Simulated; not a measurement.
# H₂O+ (doublet): one geometry, many settings

Aim: run H₂O+ (doublet) at one geometry under a spread of methods and options, and see what each costs and gives.

Program: an electronic-structure code, Gaussian basis. Level of theory: the settings change from run to run. These are calculated values, not measurements.

3 further runs of the same task are left out: 3 set aside as unsound or not needed.

## (1) What is computed

The geometry is a PBE0/def2-TZVP stationary point (not a proven minimum).

3 atoms, charge 1, spin multiplicity 2.

Atoms are counted from 1 here; the program's logs count them from 0.

Bond lengths: O1–H2 1.004 Å, O1–H3 1.004 Å. Angles: H2–O1–H3 109.8°.

As a file:

```xyz
3

O     0.00000   -0.06461    0.00000
H     0.00000    0.51276   -0.82114
H     0.00000    0.51276    0.82114
```

## (2) CASCI(1,6)/cc-pVDZ

File in.yaml:

```yaml
crystal:
  periodic: [false, false, false]
  atoms:
    - {symbol: O, position_ang: [0.000000, -0.064607, 0.000000]}
    - {symbol: H, position_ang: [0.000000, 0.512764, -0.821140]}
    - {symbol: H, position_ang: [0.000000, 0.512764, 0.821140]}
basis:
  gaussian: {orbitals: cc-pVDZ, fitting: {mean_field: def2-universal-jkfit}}
total_charge: 1
magnetization: {spin_polarized: false, initial_magnetization: 1}
correlation: {active_space: {window: {electrons: 1, orbitals: 6}, fixed_orbitals: true}}
```

Launch:

```console
$ dft run in.yaml --threads 1 --pin off --events-out ev --progress --plain --max-ram 2393MiB
```

Log:

```text
Functional definition: HF
  name "HF"
  cite "Fock, Z. Phys. 61, 126 (1930) doi:10.1007/BF01340294"
  parent pbe
  exchange = exact_x
  correlation = 0
113 factors; integrals over basis functions are off by at most 2.3e-1 eV
mean field evaluation 1: about -2055.9631 eV, gradient 3.3e1 eV
mean field evaluation 2: about -2057.5755 eV, gradient 1.4e1 eV
mean field evaluation 4: about -2057.9715 eV, gradient 1.7e-1 eV
mean field -2057.97162251 eV, -75.6290621839 hartree, gradient 1.1e-6 eV, S^2 0.750000; 0 other end points of the search recorded, 0 dependent functions left out
reference -2057.97162251 eV, -75.6290621839 hartree; 5, 4 occupied and 19, 20 virtual orbitals, 113 factors
state -2057.97162251 eV, -75.6290621839 hartree
Total energy: -2057.97162251 eV, -75.6290621839 hartree
```

Wall time 0.06 s (1 thread of Arm Neoverse V2, shared host).

From the report: 1 determinant; active occupations 1.00, 0.00, 0.00, 0.00, 0.00, 0.00. With so small a space the active step adds no correlation: the energy is the mean field's.

## (3) NEVPT2(3,10)/cc-pVDZ

File in.yaml:

```yaml
crystal:
  periodic: [false, false, false]
  atoms:
    - {symbol: O, position_ang: [0.000000, -0.064607, 0.000000]}
    - {symbol: H, position_ang: [0.000000, 0.512764, -0.821140]}
    - {symbol: H, position_ang: [0.000000, 0.512764, 0.821140]}
basis:
  gaussian: {orbitals: cc-pVDZ}
total_charge: 1
magnetization: {spin_polarized: false, initial_magnetization: 1}
correlation: {method: sc_nevpt2, electrons: all, active_space: {window: {electrons: 3, orbitals: 10}, states: [{multiplicity: 2, weights: [0.5, 1]}, {multiplicity: 4, weights: [1]}], root: 0}}
```

The command is unchanged.

Log:

```text
Functional definition: HF
  name "HF"
  cite "Fock, Z. Phys. 61, 126 (1930) doi:10.1007/BF01340294"
  parent pbe
  exchange = exact_x
  correlation = 0
385 factors; integrals over basis functions are off by at most 1.1e-7 eV
mean field evaluation 1: about -2055.9649 eV, gradient 3.3e1 eV
mean field evaluation 2: about -2055.9642 eV, gradient 3.3e1 eV
mean field evaluation 4: about -2057.9646 eV, gradient 1.5e0 eV
mean field evaluation 8: about -2057.9721 eV, gradient 2.1e-4 eV
mean field -2057.97209743 eV, -75.6290796371 hartree, gradient 2.3e-6 eV, S^2 0.750000; 0 other end points of the search recorded, 0 dependent functions left out
reference -2057.97209743 eV, -75.6290796371 hartree; 5, 4 occupied and 19, 20 virtual orbitals, 385 factors
state -2058.90795560 eV, -75.6634717903 hartree
state -2056.90727514 eV, -75.5899481395 hartree
state -2058.90795560 eV, -75.6634717903 hartree; corrected -2062.11704738 eV, -75.7814037381 hartree
state -2056.90727514 eV, -75.5899481395 hartree; corrected -2060.10656622 eV, -75.7075199183 hartree
state -2046.40457435 eV, -75.2039810045 hartree
state -2046.40457435 eV, -75.2039810045 hartree; corrected -2049.68454147 eV, -75.3245175729 hartree
Total energy: -2062.11704738 eV, -75.7814037381 hartree
```

Wall time 2.4 s (1 thread of Arm Neoverse V2, shared host).

From the report: 135 determinants; active occupations (of the averaged states) 1.39, 1.19, 0.40, 0.01, 0.01, 0.00, 0.00, 0.00, 0.00, 0.00.

## (4) CCSD/cc-pVDZ

File in.yaml:

```yaml
crystal:
  periodic: [false, false, false]
  atoms:
    - {symbol: O, position_ang: [0.000000, -0.064607, 0.000000]}
    - {symbol: H, position_ang: [0.000000, 0.512764, -0.821140]}
    - {symbol: H, position_ang: [0.000000, 0.512764, 0.821140]}
basis:
  gaussian: {orbitals: cc-pVDZ}
total_charge: 1
magnetization: {spin_polarized: false, initial_magnetization: 1}
hamiltonian: {xc: {name: B3LYP}}
correlation: {method: ccsd, electrons: all}
accuracy: high
scf: {lower_state_search: off}
```

Same command.

Log:

```text
Functional definition: B3LYP
  name "B3LYP"
  cite "Stephens, Devlin, Chabalowski & Frisch, J. Phys. Chem. 98, 11623 (1994) doi:10.1021/j100096a001"
  cite "Becke, Phys. Rev. A 38, 3098 (1988) doi:10.1103/PhysRevA.38.3098"
  cite "Lee, Yang & Parr, Phys. Rev. B 37, 785 (1988) doi:10.1103/PhysRevB.37.785"
  cite "Vosko, Wilk & Nusair, Can. J. Phys. 58, 1200 (1980) doi:10.1139/p80-159"
  parameter a0 = 0.2
  parameter ax = 0.72
  parameter ac = 0.81
  exchange = (1 - a0 - ax)*slater_x + ax*b88_x + a0*exact_x
  correlation = (1 - ac)*vwn_rpa_c + ac*lyp_c
these checks for a lower state are left out or cut short: stability, starts, cluster_reference, orbital_swaps, neighbouring_geometries, increment
434 factors; integrals over basis functions are off by at most 2.9e-9 eV
mean field evaluation 1: about -2060.6465 eV, gradient 5.9e1 eV
mean field evaluation 2: about -2060.6419 eV, gradient 5.9e1 eV
mean field evaluation 4: about -2067.2746 eV, gradient 1.5e0 eV
mean field evaluation 8: about -2067.2784 eV, gradient 2.0e-3 eV
mean field evaluation 16: about -2067.2784 eV, gradient 9.8e-9 eV
mean field -2067.27839670 eV, -75.9710798272 hartree, gradient 9.8e-9 eV, S^2 0.750000; 0 other end points of the search recorded, 0 dependent functions left out
reference -2057.88629295 eV, -75.6259263804 hartree; 5, 4 occupied and 19, 20 virtual orbitals, 434 factors
second order -4.33303184 eV of doubles, -0.15806826 eV of singles
cycle   1  -4.77526854 eV  change   -2.8e-1 eV  update   3.0e-2
cycle   2  -4.87603607 eV  change   -1.0e-1 eV  update   1.1e-2
cycle   3  -4.88967431 eV  change   -1.4e-2 eV  update   4.1e-3
cycle   4  -4.89019945 eV  change   -5.3e-4 eV  update   1.8e-3
cycle   5  -4.89061857 eV  change   -4.2e-4 eV  update   6.3e-4
cycle   6  -4.89081433 eV  change   -2.0e-4 eV  update   1.9e-4
cycle   7  -4.89082275 eV  change   -8.4e-6 eV  update   6.3e-5
cycle   8  -4.89082862 eV  change   -5.9e-6 eV  update   2.1e-5
cycle   9  -4.89082876 eV  change   -1.5e-7 eV  update   5.9e-6
cycle  10  -4.89082843 eV  change    3.3e-7 eV  update   1.7e-6
cycle  11  -4.89082814 eV  change    3.0e-7 eV  update   4.8e-7
cycle  12  -4.89082815 eV  change   -1.2e-8 eV  update   1.3e-7
cycle  13  -4.89082818 eV  change   -3.4e-8 eV  update   3.8e-8
cycle  14  -4.89082820 eV  change   -1.3e-8 eV  update   1.3e-8
cycle  15  -4.89082819 eV  change    2.2e-9 eV  update   8.4e-9
cycle  16  -4.89082802 eV  change    1.7e-7 eV  update   3.7e-8
cycle  17  -4.89082803 eV  change   -1.6e-9 eV  update   9.7e-9
cycle  18  -4.89082803 eV  change   -1.7e-9 eV  update   3.5e-9
cycle  19  -4.89082803 eV  change   -2.9e-9 eV  update   1.5e-9
cycle  20  -4.89082803 eV  change  -7.6e-10 eV  update  5.3e-10
Total energy: -2062.77712098 eV, -75.8056609954 hartree
Checks for a lower state left out: stability, starts, cluster_reference, orbital_swaps, neighbouring_geometries, increment
```

It took 0.69 s on 1 thread of Arm Neoverse V2, shared host.

From the report: correlation -4.8908 eV; T1 0.012; largest double amplitude 0.04. The orbitals are Kohn-Sham ones, so correlation energy and T1 don't compare with those on Hartree-Fock orbitals.

## (5) HF/def2-mTZVP

File in.yaml:

```yaml
crystal:
  periodic: [false, false, false]
  atoms:
    - {symbol: O, position_ang: [0.000000, -0.064607, 0.000000]}
    - {symbol: H, position_ang: [0.000000, 0.512764, -0.821140]}
    - {symbol: H, position_ang: [0.000000, 0.512764, 0.821140]}
basis:
  gaussian: {orbitals: def2-mTZVP}
total_charge: 1
magnetization: {spin_polarized: false, initial_magnetization: 1}
hamiltonian: {xc: hf}
accuracy: high
output: {orbitals: {seedname: orbitals}}
```

Launched as before.

Log:

```text
Functional definition: HF
  name "HF"
  cite "Fock, Z. Phys. 61, 126 (1930) doi:10.1007/BF01340294"
  parent pbe
  exchange = exact_x
  correlation = 0
504 factors; integrals over basis functions are off by at most 6.1e-9 eV
mean field evaluation 1: about -2056.1884 eV, gradient 3.8e1 eV
mean field evaluation 2: about -2056.1891 eV, gradient 3.8e1 eV
mean field evaluation 4: about -2058.4617 eV, gradient 1.7e0 eV
mean field evaluation 8: about -2058.4709 eV, gradient 1.9e-4 eV
mean field -2058.47085811 eV, -75.6474087538 hartree, gradient 1.2e-8 eV, S^2 0.750000; 0 other end points of the search recorded, 0 dependent functions left out
reference -2058.47085811 eV, -75.6474087538 hartree; 5, 4 occupied and 25, 26 virtual orbitals, 504 factors
Total energy: -2058.47085811 eV, -75.6474087538 hartree
```

It took 0.15 s on 1 thread of Arm Neoverse V2, shared host.

## (6) NEVPT2(5,8)/6-31++G**

in.yaml: that of step 5 with these lines changed.

```diff
@@ -7,7 +7,7 @@
 basis:
-  gaussian: {orbitals: def2-mTZVP}
+  gaussian: {orbitals: "6-31++G**"}
 total_charge: 1
 magnetization: {spin_polarized: false, initial_magnetization: 1}
-hamiltonian: {xc: hf}
+correlation: {method: sc_nevpt2, electrons: valence, active_space: {window: {electrons: 5, orbitals: 8}}}
 accuracy: high
-output: {orbitals: {seedname: orbitals}}
+output: {forces: true}
```

Same command.

Log:

```text
Functional definition: HF
  name "HF"
  cite "Fock, Z. Phys. 61, 126 (1930) doi:10.1007/BF01340294"
  parent pbe
  exchange = exact_x
  correlation = 0
544 factors; integrals over basis functions are off by at most 2.8e-9 eV
mean field evaluation 1: about -2055.4813 eV, gradient 3.6e1 eV
mean field evaluation 2: about -2055.4849 eV, gradient 3.6e1 eV
mean field evaluation 4: about -2057.8052 eV, gradient 1.7e0 eV
mean field evaluation 8: about -2057.8147 eV, gradient 2.4e-4 eV
mean field -2057.81470427 eV, -75.6232955449 hartree, gradient 3.4e-8 eV, S^2 0.750000; 0 other end points of the search recorded, 0 dependent functions left out
reference -2057.81470427 eV, -75.6232955449 hartree; 5, 4 occupied and 26, 27 virtual orbitals, 544 factors
state -2059.98504146 eV, -75.7030539657 hartree
state -2059.98504146 eV, -75.7030539657 hartree; corrected -2062.13330488 eV, -75.7820011900 hartree
the calculation of the forces begins
Total energy: -2062.13330488 eV, -75.7820011900 hartree
Atom 0 at     0.000000    -0.064607     0.000000 Å, force     0.000000    -0.020867     0.000000 eV/Å
Atom 1 at     0.000000     0.512764    -0.821140 Å, force    -0.000000     0.010433    -0.037965 eV/Å
Atom 2 at     0.000000     0.512764     0.821140 Å, force    -0.000000     0.010433     0.037965 eV/Å
Dipole moment:     0.000000     0.471790    -0.000000 e Å
```

Wall time 4.4 s (1 thread of Arm Neoverse V2, shared host).

From the report: 402 determinants; active occupations 1.97, 1.97, 1.00, 0.02, 0.02, 0.00, 0.00, 0.00.

(Continued in part 2 of 2.)
